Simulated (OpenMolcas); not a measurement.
**C3H3N (acrylonitrile) at 6 levels**

Aim: a comparison of 6 runs (B3LYP/6-31G*, PBE/6-311+G**, SVWN5/6-311+G**, TPSS/6-311+G**, r2SCAN/6-311+G**, CCSD(T)/6-311+G**) of C3H3N (acrylonitrile). 

The results are computed with OpenMolcas 26.06.

1 further run of the same task is left out (set aside as unsound or not needed).

**What is known from experiment.**

Vinyl cyanide (C₃H₃N), free molecule: rotational constants, level spacings and dipole moment

Q: What are the rotational constants of the ground vibrational state?
A: For the main isotopologue in the gas, rotational spectroscopy gives A = 49850.69655 ± 0.00043 MHz, B = 4971.212565 ± 0.000037 MHz and C = 4513.828516 ± 0.000039 MHz, quoted from earlier work [1]. These constants include zero-point motion, whose effect is far larger than the stated uncertainties. A calculated equilibrium geometry therefore needs a vibrational correction before the comparison means anything at this precision.

Q: How do the constants change when the molecule vibrates?
A: Coupled fits to laboratory spectra, largely broadband and taken at room temperature, show shifts in both directions [1]. In the ν₁₀ state all three constants fall, to A = 49550.03 ± 0.63, B = 4965.6692 ± 0.0098 and C = 4509.6228 ± 0.0013 MHz [1]. In the combination state ν₁₁ + ν₁₅ they rise, to 49890.72 ± 0.61, 4992.6723 ± 0.0070 and 4531.6029 ± 0.0013 MHz [1]. The largest changes are in A, which is 51864.336 ± 0.036 MHz in 2ν₁₅ but 47990.329 ± 0.047 MHz in 3ν₁₁ [1]. The ν₁₄ state lies between these two, at 50344.872 ± 0.021 MHz [1].

Q: Which vibrational energies are known from the same spectra?
A: Perturbations in the rotational spectrum fix the spacings between interacting levels very closely. The ν₁₁ + ν₁₅ level lies 2.391494 ± 0.000005 cm⁻¹ above ν₁₀, and 2ν₁₁ + ν₁₅ lies 6.44502 ± 0.00003 cm⁻¹ above ν₁₀ + ν₁₁ [1]. Above 2ν₁₅, ν₁₄ follows at 18.31812 ± 0.00002 cm⁻¹ and 3ν₁₁ at 23.16415 ± 0.00003 cm⁻¹ [1]. These are differences between anharmonic levels, not fundamental frequencies. Harmonic calculations can easily err by more than the smaller gaps, and may even reverse the order of the levels.

Q: What is the dipole moment?
A: The larger component, μₐ, is 3.815 ± 0.012 D from earlier laboratory work [2]. The smaller one, μ_b, is less settled: laboratory determinations quoted from 1985 and 2011 gave 0.894 ± 0.068 D and 0.687 ± 0.008 D [2]. Relative intensities of a-type and b-type lines from the cold interstellar cloud TMC-1 give 0.80 ± 0.03 D, with μₐ held at the laboratory value [2].

Q: Which value of μ_b suits a comparison best?
A: The astronomical study finds that the previously derived μ_b cannot reproduce its b-type intensities [2]. Its own result lies between the 1985 and 2011 values, and differs from the 2011 one by more than the combined uncertainties. Until the disagreement is resolved, a calculated μ_b is better set against the range of these three values than against the one with the smallest stated error.

Sources

[1] "Laboratory Characterization and Astrophysical Detection of Vibrationally Excited States of Vinyl Cyanide in Orion-KL" (2014, arXiv:1407.4363)
[2] "CN and CCH derivatives of ethylene and ethane: Confirmation of the detection of CH$_3$CH$_2$CCH in TMC-1" (2024, arXiv:2404.07585)

This is context; the session makes no direct comparison.

### 1 The system as given

C3H3N has 7 atoms, charge 0, and is taken as a singlet. As SMILES, `C=CC#N`. One bond was lengthened or shortened from a relaxed shape.

Bond lengths: C1–C2 1.728 Å, C2–C3 1.423 Å, C3–N4 1.152 Å, C1–H5 1.083 Å, C1–H6 1.083 Å, C2–H7 1.085 Å. Angles: C1–C2–C3 122.7°, C2–C3–N4 178.9°, C1–C2–H7 121.5°, C3–C2–H7 115.8°, C2–C1–H5 121.6°, C2–C1–H6 120.6°, H5–C1–H6 117.9°.

### 2 The energy at B3LYP/6-31G(d) (spherical functions) (run 1)

File mol.input:

```
* C3H3N Kohn-Sham DFT
&GATEWAY
BasLib
$CurrDir
Coord
7
bohr
C     -1.53925941     1.97822011    -1.02523878
C      0.70218443     0.19883698     0.54690564
C      0.78106160    -2.48665281     0.41352877
N      0.87894942    -4.65959219     0.33142017
H     -2.98261332     1.10354148    -2.18314957
H     -1.53861690     4.01885976    -0.87774566
H      2.14663439     1.07856119     1.70595026
Basis
6-31Gs
Group
NoSym
&SEWARD
GridInput
Grid=UltraFine
End of Grid
&SCF
KSDFT
B3LYP
Thresholds
1e-10 1e-07 1e-07 1e-05
PrOrbitals
1 1
```

The basis set 6-31G* is read from a file made from the Basis Set Exchange's data (not shown).

Started as:

```bash
$ export MOLCAS_MEM=1860
$ pymolcas mol.input > mol.log
```

Output:

```text
--- Start Module: gateway ---
[...]
--- Stop Module: gateway /rc=_RC_ALL_IS_WELL_ ---
--- Start Module: seward ---
[...]
      Basis functions           62
--- Stop Module: seward /rc=_RC_ALL_IS_WELL_ ---
[...]
--- Start Module: scf ---
[...]
       Convergence after  18 Iterations
[...]
::    Total KS-DFT energy                            -170.7395614019
[...]
      Total spin, S                                     0.0000000000
[...]
      Total electronic charge=   28.000000
      Total            charge=   -0.000000
[...]
      Dipole Moment (debye):
      Origin of the operator (angstrom)=    0.0922   -0.6259    0.0249
                   X= -6.6693E-01               Y=  3.9547E+00               Z= -2.2128E-01           Total=  4.0167E+00
      Quadrupole Moment (debye*angstrom):
[...]
--- Stop Module: scf /rc=_RC_ALL_IS_WELL_ ---
[...]
```

Run time: 18 s. Hardware: 1 thread of Arm Neoverse V1, shared host; peak memory 0.4 GiB.

### 3 A single-point energy at PBE/6-311+G(d,p) (run 2)

File geom.xyz:

```xyz
7

C     -0.814541     1.046829    -0.542533
C      0.371580     0.105220     0.289410
C      0.413320    -1.315880     0.218830
N      0.465120    -2.465750     0.175380
H     -1.578331     0.583969    -1.155273
H     -0.814201     2.126689    -0.464483
H      1.135950     0.570750     0.902750
```

File mol.inp:

```
&GATEWAY
  BASLIB=$CurrDir
  COORD=geom.xyz
  BASIS=6-311pGss
  GROUP=NoSym

&SEWARD
  GRIDINPUT
  Grid=UltraFine
  End of Grid

&SCF
  KSDFT=PBE
  THRESHOLDS=1e-10 1e-07 1e-07 1e-05
  PRORBITALS=1 2
```

The basis set 6-311+G** is read from a file made from the Basis Set Exchange's data (not shown).

Started as:

```bash
$ export MOLCAS_MEM=1860
$ pymolcas mol.inp > mol.log
```

Output:

```text
--- Start Module: gateway ---
[...]
--- Stop Module: gateway /rc=_RC_ALL_IS_WELL_ ---
--- Start Module: seward ---
[...]
      Basis functions          106
--- Stop Module: seward /rc=_RC_ALL_IS_WELL_ ---
[...]
--- Start Module: scf ---
[...]
       Convergence after  21 Iterations
[...]
::    Total KS-DFT energy                            -170.5817558139
[...]
      Total spin, S                                     0.0000000000
[...]
      Total electronic charge=   28.000000
      Total            charge=   -0.000000
[...]
      Dipole Moment (debye):
      Origin of the operator (angstrom)=    0.0922   -0.6259    0.0249
                   X= -6.2037E-01               Y=  3.9091E+00               Z= -1.8925E-01           Total=  3.9626E+00
      Quadrupole Moment (debye*angstrom):
[...]
--- Stop Module: scf /rc=_RC_ALL_IS_WELL_ ---
[...]
```

Wall time 46 s (1 thread of Arm Neoverse V1, shared host); peak memory 0.61 GiB.

Runs 3 to 5 aren't shown in full; the table further down has their settings and results.

### 4 A single-point energy at CCSD(T)/6-311+G(d,p) (Cholesky decomposition) (run 6)

File job.inp:

```
&gateway
  baslib
  $CurrDir
  coord
  7
  angstrom
  C       -0.814541       1.046829      -0.542533
  C        0.371580       0.105220       0.289410
  C        0.413320      -1.315880       0.218830
  N        0.465120      -2.465750       0.175380
  H       -1.578331       0.583969      -1.155273
  H       -0.814201       2.126689      -0.464483
  H        1.135950       0.570750       0.902750
  basis
  6-311pGss
  group
  NoSym

&seward
  high

&scf
  thresholds
  1e-10 1e-07 1e-07 1e-05
  prorbitals
  1 2

&chcc
  frozen
  4
  threshold
  1e-08
  maxiterations
  80

&cht3
  frozen
  4
```

The basis set 6-311+G** is read from a file made from the Basis Set Exchange's data (not shown).

Started as:

```bash
$ export MOLCAS_MEM=1860
$ pymolcas job.inp > job.log
```

Output:

```text
--- Start Module: gateway ---
[...]
--- Stop Module: gateway /rc=_RC_ALL_IS_WELL_ ---
[...]
      Basis functions          106
[...]
       Convergence after  17 Iterations
[...]
::    Total SCF energy                               -169.6997907068
[...]
      Total spin, S                                     0.0000000000
[...]
      Total electronic charge=   28.000000
      Total            charge=   -0.000000
[...]
      Dipole Moment (debye):
      Origin of the operator (angstrom)=    0.0922   -0.6259    0.0249
                   X= -1.0129E+00               Y=  4.6420E+00               Z= -4.3424E-01           Total=  4.7711E+00
      Quadrupole Moment (debye*angstrom):
[...]
--- Start Module: chcc ---
[...]
--- Stop Module: chcc /rc=_RC_ALL_IS_WELL_ ---
[...]
--- Start Module: cht3 ---
[...]
--- Stop Module: cht3 /rc=_RC_ALL_IS_WELL_ ---
[...]
```

Wall time 7.5 min (1 thread of Arm Neoverse V1, shared host); peak memory 0.2 GiB.

### 5 Overview of the runs

```tsv
run	level	integral approximation	integration grid	energy (Eh)	dipole moment (D) of the reference	HOMO energy (eV)	LUMO energy (eV)	wall time
1	B3LYP/6-31G* (spherical functions)	none	UltraFine	-170.739561	4.02	-6.87	-2.93	18 s
2	PBE/6-311+G**	none	UltraFine	-170.581756	3.96	-6.55	-4.07	46 s
3	SVWN5/6-311+G**	none	UltraFine	-169.266361	4.06	-6.77	-4.30	32 s
4	TPSS/6-311+G**	none	UltraFine	-170.827901	4.01	-6.50	-3.92	65 s
5	r2SCAN/6-311+G**	none	UltraFine	-170.686857	4.09	-6.71	-4.01	60 s
6	CCSD(T)/6-311+G** (Cholesky decomposition)	CD high	–	-170.355247	4.77	-9.26	0.18	7.5 min
```

### 6 Outcome

```
                                          quantity          value
                               run 6: total energy  -170.35525 Eh
         run 6: dipole moment (mean-field density)         4.77 D
        run 6: HOMO energy (Hartree–Fock orbitals)       -9.26 eV
        run 6: LUMO energy (Hartree–Fock orbitals)        0.18 eV
      run 6: HOMO–LUMO gap (Hartree–Fock orbitals)        9.45 eV
run 6: correlation energy (4 core orbitals frozen)     -655.5 mEh
                             run 6: (T) correction     -36.17 mEh
```

Over runs 1, 2, 3, 4, 5 the dipole moment (its size) runs from 3.96 D (PBE/6-311+G**) to 4.09 D (r2SCAN/6-311+G**). Over runs 1, 2, 3, 4, 5 the HOMO–LUMO gap runs from 2.47 eV (SVWN5/6-311+G**) to 3.94 eV (B3LYP/6-31G*). The two ends differ in method and basis. Totals of different functionals can't be ranked against each other. All runs together took 11 min, the longest 7.5 min.
